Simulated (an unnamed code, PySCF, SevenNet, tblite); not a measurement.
**How well does each level of theory give the equilibrium lattice constant a of zinc-blende AlAs?**

Reference value: 5.649 Å (measured, static lattice: zero-point anharmonic expansion removed; as tabulated in Mejia-Rodriguez and Trickey (2018), arXiv:1807.09216).

| level (code) | value (Å) | error (%) |
|---|---|---|
| IPEA1-xTB (tblite) | 5.581 | -1.20 |
| SevenNet-0 | 5.728 | +1.40 |
| LDA (unnamed code) | 5.629 | -0.35 |
| PBE (unnamed code) | 5.728 | +1.40 |
| PBEsol-D3(BJ) (unnamed code) | 5.624 | -0.44 |
| HSE06 (unnamed code) | 5.682 | +0.58 |
| Hartree–Fock (unnamed code) | 5.745 | +1.70 |
| MP2 (PySCF) | 5.620 ± 0.02 | -0.51 |
| CCSD(T) (PySCF) | 5.651 ± 0.02 | +0.04 |

Leaving aside IPEA1-xTB (doubt noted below): Of the ranked levels CCSD(T) (+0.04 %) comes nearest. Among them Hartree–Fock (+1.70 %) misses by most. Within 1 %: LDA, PBEsol-D3(BJ), HSE06, MP2, CCSD(T).

A ± on a computed value is a rough bar: the spread of its extrapolation, a floor set from checks against published values, or a statistical error. IPEA1-xTB: this parameter set was refitted to ionisation energies, not structures. IPEA1-xTB: the run uses a supercell at the zone centre in place of a k mesh. Cutoffs and k meshes differ between the levels. The unnamed code's density-functional and Hartree–Fock values are scalar-relativistic unless marked +SOC, with PAW data made under PBE.

Machine-learned potentials (SevenNet-0) are trained on DFT data: a solid inside that data is no test of them.

Differences are worked out from the printed values.

The unnamed code is an electronic-structure program.
